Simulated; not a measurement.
# H3O+ (singlet): trial inputs and their diagnosis at distance O1–H4 = 3.298 Å

2 inputs are run for H3O+ (singlet) as typed; the log has to tell whether the result can be used and what must change.

The runs use an electronic-structure code, Gaussian basis; the settings change from run to run.

### 1 The geometry

The geometry derives from a PBE0/def2-TZVP stationary point (not a proven minimum). One bond is set to the value named and the two fragments are kept rigid.

4 atoms, charge 1, spin multiplicity 1.

Atoms are counted from 1 here; the program's logs count them from 0.

Bond lengths: O1–H2 0.978 Å, O1–H3 0.978 Å. Angles: H2–O1–H3 113.0°.

### 2 Attempt 1

in.yaml

```yaml
crystal:
  periodic: [false, false, false]
  atoms:
    - {symbol: O, position_ang: [0.057974, 0.103163, -0.075104]}
    - {symbol: H, position_ang: [0.998848, 0.117436, 0.192124]}
    - {symbol: H, position_ang: [-0.425728, 0.912688, 0.184819]}
    - {symbol: H, position_ang: [-1.493369, -2.667661, 0.815218]}
basis:
  gaussian: {orbitals: def2-SVP, fitting: {mean_field: def2-universal-jkfit}}
total_charge: 1
magnetization: {spin_polarized: true, initial_magnetization: 0}
correlation: {method: bccd_t, electrons: all, diis_vectors: 12}
scf: {lower_state_search: light}
multiplicity: 3
output: {forces: true}
```

Started as:

```sh
$ dft run in.yaml --threads 1 --pin off --events-out ev --progress --plain --max-ram 2393MiB
```

The log of the run:

```text
Error: YAML parse error: error: line 14 column 1: unknown field `multiplicity`, expected one of crystal, accuracy, basis, kpoints, hamiltonian, magnetization, projection, total_charge, correlation, batch, efield, external_charges, scf, relax, neb, saddle, md, ramp, phonons, dielectric, real_time, elastic, magnetic_configurations, gw, evaluate, workflow, output, checkpoint, execution
  --> <input>:14:1
   |
12 | correlation: {method: bccd_t, electrons: all, diis_vectors: 12}
13 | scf: {lower_state_search: light}
14 | multiplicity: 3
   | ^ unknown field `multiplicity`, expected one of crystal, accuracy, basis, kpoints, hamiltonian, magnetization, projection, total_charge, correlation, batch, efield, external_charges, scf, relax, neb, saddle, md, ramp, phonons, dielectric, real_time, elastic, magnetic_configurations, gw, evaluate, workflow, output, checkpoint, execution
15 | output: {forces: true}
   |
```

Run time: 0.03 s. Hardware: 1 thread of Arm Neoverse V1, shared host.

**Diagnosis.** The run was refused. The input holds a key that the program doesn't read here. Cure: remove it or spell it as the reference does.

### 3 Attempt 2

in.yaml

```yaml
crystal:
  periodic: [false, false, false]
  atoms:
    - {symbol: O, position_ang: [0.057974, 0.103163, -0.075104]}
    - {symbol: H, position_ang: [0.998848, 0.117436, 0.192124]}
    - {symbol: H, position_ang: [-0.425728, 0.912688, 0.184819]}
    - {symbol: H, position_ang: [-1.493369, -2.667661, 0.815218]}
basis:
  gaussian: {orbitals: "6-31G*"}
total_charge: 1
magnetization: {spin_polarized: false}
hamiltonian: {pseudopotentials: {relativity: none}}
correlation: {method: ccsd_t, frozen_orbitals: {O: 0}}
```

The command is unchanged.

The log of the run:

```text
Functional definition: HF
  name "HF"
  cite "Fock, Z. Phys. 61, 126 (1930) doi:10.1007/BF01340294"
  parent pbe
  exchange = exact_x
  correlation = 0
Error: "frozen_orbitals" has no count for H
```

It took 0.03 s on 1 thread of Arm Neoverse V1, shared host.

Diagnosis: The run was refused. The frozen-orbital counts are incomplete or too large. Fix: leave frozen_orbitals out, or give each element a count that its core has.

### 4 How the runs ended

```
attempt                    level    ended                                                     cause    time
      1  BCCD(T) on UHF/def2-SVP  refused  the input holds a key that the program doesn't read here  0.03 s
      2    CCSD(T) on RHF/6-31G*  refused     the frozen-orbital counts are incomplete or too large  0.03 s
```

2 refused.
